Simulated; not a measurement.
bcc Cs

The numbers are results of r²SCAN (PAW), not measurements.

Settings: plane-wave cutoff 600 eV, 16×16×16 k mesh, Fermi–Dirac smearing 0.052 eV (set by the program), scalar-relativistic PAW data made under PBE.

Cell (measured lattice):

```xyz
1
Lattice="-3.0810 3.0810 3.0810 3.0810 -3.0810 3.0810 3.0810 3.0810 -3.0810" Properties=species:S:1:pos:R:3 pbc="T T T"
Cs     0.0000     0.0000     0.0000
```

```json
{
 "elastic constant C11": "2.61 GPa",
 "elastic constant C12": "2.00 GPa",
 "elastic constant C44": "1.30 GPa",
 "Voigt–Reuss–Hill bulk modulus": "2.20 GPa",
 "Voigt–Reuss–Hill shear modulus (Hill average)": "0.73 GPa",
 "young_modulus": "2.0 GPa",
 "poisson_ratio": "0.350"
}
```

Measured, for comparison: elastic constant C11 2.6 GPa, elastic constant C12 2.16 GPa, elastic constant C44 1.6 GPa (temperature not stated, no zero-point or thermal correction; as tabulated in arXiv:1601.06701). Computed (rounded) less measured: elastic constant C11 +0.4 %, elastic constant C12 -7 %, elastic constant C44 -19 %.

Note: the cell isn't this level's own, so it is under some stress, which shifts stiffness and frequencies.

Elastic constants are with the ions relaxed.

Spin–orbit coupling is not included.

The computed numbers hold no vibrational or temperature effects.
